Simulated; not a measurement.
**CH₅BS (SMILES BSC): functionals against CCSD(T) at one geometry**

The atoms stand at a structure displaced at random from a GFN2-xTB minimum. How far do the functionals agree with CCSD(T) there?

Program: an electronic-structure code, Gaussian basis. Level of theory: single points in def2-TZVPP. These are calculated values, not measurements.

Correlated methods freeze the cores.

## 1. Starting geometry

8 atoms, charge 0, spin multiplicity 1.

Atoms are counted from 1 here; the program's logs count them from 0.

Bond lengths: B1–S2 1.827 Å, B1–H4 1.273 Å, B1–H5 0.883 Å, S2–C3 1.805 Å, C3–H6 1.008 Å, C3–H7 1.163 Å. Angles: S2–B1–H4 96.2°, S2–B1–H5 107.7°, H4–B1–H5 153.2°, B1–S2–C3 112.2°, S2–C3–H6 113.7°, S2–C3–H7 97.1°, H6–C3–H7 133.1°.

Coordinates:

```
B    -1.02930    1.10290   -0.86020
S     0.66820    0.77250   -0.27200
C     0.75230   -0.68890    0.78360
H    -1.49670   -0.04840   -0.58250
H    -1.01210    1.85670   -1.31910
H     0.29490   -0.57270    1.67390
H     1.82360   -1.02520    0.47880
H    -0.04110   -1.56020    0.05930
```

## 2. CCSD(T)/def2-TZVPP

run/in.yaml reads:

```yaml
crystal:
  periodic: [false, false, false]
  atoms:
    - {symbol: B, position_ang: [-1.029300, 1.102900, -0.860200]}
    - {symbol: S, position_ang: [0.668200, 0.772500, -0.272000]}
    - {symbol: C, position_ang: [0.752300, -0.688900, 0.783600]}
    - {symbol: H, position_ang: [-1.496700, -0.048400, -0.582500]}
    - {symbol: H, position_ang: [-1.012100, 1.856700, -1.319100]}
    - {symbol: H, position_ang: [0.294900, -0.572700, 1.673900]}
    - {symbol: H, position_ang: [1.823600, -1.025200, 0.478800]}
    - {symbol: H, position_ang: [-0.041100, -1.560200, 0.059300]}
basis:
  gaussian: {orbitals: def2-TZVPP}
correlation: {method: ccsd_t}
output: {forces: true}
```

No record of the launch command was kept for these runs.

The program printed (excerpt; [...] marks lines left out):

```text
Functional definition: HF
  name "HF"
  cite "Fock, Z. Phys. 61, 126 (1930) doi:10.1007/BF01340294"
  parent pbe
[...]
999 factors; integrals over basis functions are off by at most 1.2e-3 eV
[...]
mean field -12595.53534052 eV, -462.8773862038 hartree, gradient 3.8e-6 eV, S^2 0.000000; 0 other end points of the search recorded, 0 dependent functions left out
7 core orbitals not correlated: weight in the atoms' cores, before any rotation towards them, 1.000 or more for the frozen orbitals, at most 0.000 for the correlated occupied ones
reference -12595.53534052 eV, -462.8773862038 hartree; 9, 9 occupied and 158, 158 virtual orbitals, 999 factors
second order -12.81741092 eV of doubles, -0.00000000 eV of singles
cycle   1  -13.51106143 eV  change   -6.9e-1 eV  update   9.0e-2
[...]
cycle  12  -13.98509329 eV  change   -3.2e-6 eV  update   4.3e-6
perturbative correction -0.63414937 eV, -0.0233045597 hartree
[...]
working
Total energy: -12610.15458319 eV, -463.4146334623 hartree
Atom 0 at    -1.029300     1.102900    -0.860200 Å, force     2.314147   -17.449399    10.042797 eV/Å
Atom 1 at     0.668200     0.772500    -0.272000 Å, force    -0.256388     1.738034    -0.003626 eV/Å
Atom 2 at     0.752300    -0.688900     0.783600 Å, force    -0.014835    -3.464931    -7.906830 eV/Å
Atom 3 at    -1.496700    -0.048400    -0.582500 Å, force    -0.920449     1.936787    -0.685169 eV/Å
Atom 4 at    -1.012100     1.856700    -1.319100 Å, force    -1.059091    14.644124    -9.125470 eV/Å
Atom 5 at     0.294900    -0.572700     1.673900 Å, force    -0.535494     0.194961     3.285195 eV/Å
Atom 6 at     1.823600    -1.025200     0.478800 Å, force    -1.856568     0.142284     1.926129 eV/Å
Atom 7 at    -0.041100    -1.560200     0.059300 Å, force     2.328678     2.258139     2.466974 eV/Å
Dipole moment:    -0.018377    -0.172776     0.148352 e Å
```

It took 82 s on 4 threads, shared host; peak memory 2.9 GiB.

## 3. PBE0-D4/def2-TZVPP

Changes to run/in.yaml since step 2:

```diff
@@ -13,3 +13,3 @@
   gaussian: {orbitals: def2-TZVPP}
-correlation: {method: ccsd_t}
-output: {forces: true}
+hamiltonian: {xc: pbe0, dispersion: d4}
+output: {forces: true, orbitals: {seedname: orbitals}}
```

The log in run was not kept; the run's report gives a total energy of -12621.305505 eV.

Wall time 1.6 s (4 threads, shared host); peak memory 0.33 GiB.

## 4. wB97M-V/def2-TZVPP

Changes to run/in.yaml since step 3:

```diff
@@ -13,3 +13,3 @@
   gaussian: {orbitals: def2-TZVPP}
-hamiltonian: {xc: pbe0, dispersion: d4}
-output: {forces: true, orbitals: {seedname: orbitals}}
+hamiltonian: {xc: {name: wB97M-V}}
+output: {forces: true}
```

The log in run was not kept; the run's report gives a total energy of -12625.569701 eV.

Run time: 4.6 s. Hardware: 4 threads, shared host; peak memory 0.42 GiB.

## 5. r2SCAN-D4/def2-TZVPP

Changes to run/in.yaml since step 4:

```diff
@@ -13,3 +13,3 @@
   gaussian: {orbitals: def2-TZVPP}
-hamiltonian: {xc: {name: wB97M-V}}
+hamiltonian: {xc: r2scan, dispersion: d4}
 output: {forces: true}
```

The program printed (excerpt; [...] marks lines left out):

```text
Functional definition: r2SCAN
  name "r2SCAN"
  cite "Furness, Kaplan, Ning, Perdew & Sun, J. Phys. Chem. Lett. 11, 8208 (2020) doi:10.1021/acs.jpclett.0c02405"
  cite "Furness, Kaplan, Ning, Perdew & Sun, J. Phys. Chem. Lett. 11, 9248 (2020) doi:10.1021/acs.jpclett.0c03077"
  parent r2scan
[...]
928 factors; their error is unknown
[...]
mean field -12625.47058695 eV, -463.9774862192 hartree, gradient 4.4e-5 eV, S^2 0.000000; 0 other end points of the search recorded, 0 dependent functions left out
[...]
reference -12625.47059914 eV, -463.9774866672 hartree; 16, 16 occupied and 158, 158 virtual orbitals, 928 factors
Total energy: -12625.50109363 eV, -463.9786073189 hartree
Atom 0 at    -1.029300     1.102900    -0.860200 Å, force     2.249918   -17.372328     9.986206 eV/Å
Atom 1 at     0.668200     0.772500    -0.272000 Å, force    -0.395168     1.634424     0.053738 eV/Å
Atom 2 at     0.752300    -0.688900     0.783600 Å, force     0.095704    -3.390465    -7.957746 eV/Å
Atom 3 at    -1.496700    -0.048400    -0.582500 Å, force    -0.843839     1.976111    -0.677663 eV/Å
Atom 4 at    -1.012100     1.856700    -1.319100 Å, force    -0.969371    14.555723    -9.055246 eV/Å
Atom 5 at     0.294900    -0.572700     1.673900 Å, force    -0.581491     0.213590     3.254857 eV/Å
Atom 6 at     1.823600    -1.025200     0.478800 Å, force    -1.886997     0.151898     1.903776 eV/Å
Atom 7 at    -0.041100    -1.560200     0.059300 Å, force     2.331243     2.231047     2.492078 eV/Å
Dipole moment:    -0.010393    -0.189541     0.158225 e Å
```

Run time: 2.4 s. Hardware: 4 threads, shared host; peak memory 0.2 GiB.

## 6. PBE-D4/def2-TZVPP

Changes to run/in.yaml since step 5:

```diff
@@ -13,3 +13,3 @@
   gaussian: {orbitals: def2-TZVPP}
-hamiltonian: {xc: r2scan, dispersion: d4}
+hamiltonian: {xc: pbe, dispersion: d4}
 output: {forces: true}
```

The log in run was not kept; the run's report gives a total energy of -12620.124570 eV.

It took 1.2 s on 4 threads, shared host; peak memory 0.18 GiB.

## 7. LC-wPBE/def2-TZVPP

Changes to run/in.yaml since step 6:

```diff
@@ -13,3 +13,3 @@
   gaussian: {orbitals: def2-TZVPP}
-hamiltonian: {xc: pbe, dispersion: d4}
+hamiltonian: {xc: {name: LC-wPBE}}
 output: {forces: true}
```

The program printed (excerpt; [...] marks lines left out):

```text
Functional definition: LC-wPBE
  name "LC-wPBE"
  cite "Vydrov & Scuseria, J. Chem. Phys. 125, 234109 (2006) doi:10.1063/1.2409292"
  cite "Heyd & Scuseria, J. Chem. Phys. 120, 7274 (2004) doi:10.1063/1.1668634"
  cite "Ernzerhof & Perdew, J. Chem. Phys. 109, 3313 (1998) doi:10.1063/1.476928"
  cite "Perdew, Burke & Ernzerhof, Phys. Rev. Lett. 77, 3865 (1996) doi:10.1103/PhysRevLett.77.3865"
[... 1 set-up line as earlier in the session ...]
[...]
928 factors; their error is unknown
310 factors; integrals over basis functions are off by at most 2.3e-5 eV
[...]
mean field -12622.92713885 eV, -463.8840162255 hartree, gradient 4.8e-5 eV, S^2 0.000000; 0 other end points of the search recorded, 0 dependent functions left out
[...]
reference -12622.92713886 eV, -463.8840162257 hartree; 16, 16 occupied and 158, 158 virtual orbitals, 928 factors
Total energy: -12622.92713886 eV, -463.8840162257 hartree
Atom 0 at    -1.029300     1.102900    -0.860200 Å, force     2.767094   -17.663225    10.201195 eV/Å
Atom 1 at     0.668200     0.772500    -0.272000 Å, force    -0.667256     1.421688     0.150462 eV/Å
Atom 2 at     0.752300    -0.688900     0.783600 Å, force    -0.200583    -3.380405    -8.483099 eV/Å
Atom 3 at    -1.496700    -0.048400    -0.582500 Å, force    -0.916495     2.047432    -0.704085 eV/Å
Atom 4 at    -1.012100     1.856700    -1.319100 Å, force    -1.080752    14.662409    -9.114617 eV/Å
Atom 5 at     0.294900    -0.572700     1.673900 Å, force    -0.543751     0.227448     3.323594 eV/Å
Atom 6 at     1.823600    -1.025200     0.478800 Å, force    -1.936612     0.185645     1.947606 eV/Å
Atom 7 at    -0.041100    -1.560200     0.059300 Å, force     2.578356     2.499008     2.678944 eV/Å
Dipole moment:    -0.057720    -0.185141     0.138189 e Å
```

It took 1.5 s on 4 threads, shared host; peak memory 0.22 GiB.

## 8. HSE06-D4/def2-TZVPP

Changes to run/in.yaml since step 7:

```diff
@@ -13,3 +13,3 @@
   gaussian: {orbitals: def2-TZVPP}
-hamiltonian: {xc: {name: LC-wPBE}}
+hamiltonian: {xc: hse06, dispersion: d4}
 output: {forces: true}
```

The program printed (excerpt; [...] marks lines left out):

```text
Functional definition: HSE06
  name "HSE06"
  cite "Heyd, Scuseria & Ernzerhof, J. Chem. Phys. 118, 8207 (2003) doi:10.1063/1.1564060"
  cite "Krukau, Vydrov, Izmaylov & Scuseria, J. Chem. Phys. 125, 224106 (2006) doi:10.1063/1.2404663"
[... 4 set-up lines as earlier in the session ...]
[...]
  # The whole range is PBE's own exchange, as in plane waves. The composition of these papers is wPBEh.
[...]
959 factors; their error is unknown
89 factors; integrals over basis functions are off by at most 7.0e-7 eV
[...]
mean field -12620.86847328 eV, -463.8083616611 hartree, gradient 4.0e-5 eV, S^2 0.000000; 0 other end points of the search recorded, 0 dependent functions left out
[...]
reference -12620.86851314 eV, -463.8083631259 hartree; 16, 16 occupied and 158, 158 virtual orbitals, 959 factors
Total energy: -12620.96935053 eV, -463.8120688318 hartree
Atom 0 at    -1.029300     1.102900    -0.860200 Å, force     2.366326   -17.465705    10.068348 eV/Å
Atom 1 at     0.668200     0.772500    -0.272000 Å, force    -0.460908     1.512450     0.105086 eV/Å
Atom 2 at     0.752300    -0.688900     0.783600 Å, force     0.033250    -3.307124    -8.102205 eV/Å
Atom 3 at    -1.496700    -0.048400    -0.582500 Å, force    -0.850580     1.954323    -0.674499 eV/Å
Atom 4 at    -1.012100     1.856700    -1.319100 Å, force    -0.979799    14.637620    -9.101151 eV/Å
Atom 5 at     0.294900    -0.572700     1.673900 Å, force    -0.584655     0.218230     3.299896 eV/Å
Atom 6 at     1.823600    -1.025200     0.478800 Å, force    -1.887921     0.166465     1.896790 eV/Å
Atom 7 at    -0.041100    -1.560200     0.059300 Å, force     2.364286     2.283740     2.507735 eV/Å
Dipole moment:    -0.020034    -0.187333     0.150395 e Å
```

It took 1.9 s on 4 threads, shared host; peak memory 0.34 GiB.

## 9. Side by side

| method | RMS force component (eV/Å) | RMS error against CCSD(T) (eV/Å) | angle to CCSD(T) forces (°) | dipole (D) |
| --- | --- | --- | --- | --- |
| CCSD(T) | 5.871 | reference | reference | 1.10 |
| PBE0-D4 | 5.880 | 0.092 | 0.9 | 1.16 |
| wB97M-V | 5.828 | 0.100 | 0.9 | 1.05 |
| r2SCAN-D4 | 5.841 | 0.065 | 0.6 | 1.19 |
| PBE-D4 | 5.797 | 0.151 | 1.3 | 1.21 |
| LC-wPBE | 5.963 | 0.217 | 1.9 | 1.14 |
| HSE06-D4 | 5.880 | 0.090 | 0.9 | 1.16 |

Energy less the free neutral atoms in their ground states at the same level (atoms from separate runs):

Differences are taken before rounding.

| method | rung | energy less atoms (eV) | from CCSD(T) (eV) |
| --- | --- | --- | --- |
| PBE-D4 | GGA | -25.539 | -1.323 |
| r2SCAN-D4 | meta-GGA | -25.187 | -0.971 |
| PBE0-D4 | hybrid | -25.085 | -0.869 |
| HSE06-D4 | screened hybrid | -25.107 | -0.891 |
| LC-wPBE | range-separated hybrid | -24.630 | -0.414 |
| wB97M-V | range-separated hybrid | -25.139 | -0.923 |
| Hartree-Fock | wavefunction | -17.729 | +6.487 |
| MP2 | wavefunction | -24.393 | -0.177 |
| CCSD | wavefunction | -23.801 | +0.414 |
| CCSD(T) | wavefunction | -24.216 | 0 |

What each level took, beside its miss in the forces (shared host):

| method | time | RMS force error (eV/Å) |
| --- | --- | --- |
| CCSD(T) | 82 s | 0 |
| PBE0-D4 | 1.6 s | 0.092 |
| wB97M-V | 4.6 s | 0.100 |
| r2SCAN-D4 | 2.4 s | 0.065 |
| PBE-D4 | 1.2 s | 0.151 |
| LC-wPBE | 1.5 s | 0.217 |
| HSE06-D4 | 1.9 s | 0.090 |

## 10. What came out

| quantity | value |
| --- | --- |
| energy less free atoms, CCSD(T)/def2-TZVPP | -24.216 eV |
| RMS force component | 5.797 to 5.963 eV/Å over the methods |
| RMS force error | PBE0-D4 0.092, wB97M-V 0.100, r2SCAN-D4 0.065, PBE-D4 0.151, LC-wPBE 0.217, HSE06-D4 0.090 eV/Å |
| HOMO and LUMO, PBE0-D4 | -7.28 and -1.49 eV |
| T1 diagnostic | 0.017 |

What this shows: Against CCSD(T) the functionals' energies less atoms differ by -1.323 to -0.414 eV, PBE-D4 by -1.323 eV. A larger basis would deepen the CCSD(T) value, while the functionals are nearly converged already, so the order here is not reliable. For forces r2SCAN-D4 does best and LC-wPBE worst. Frozen-core CCSD(T) forces in triple zeta carry basis errors of their own, and this is one geometry, so small gaps rank nothing.
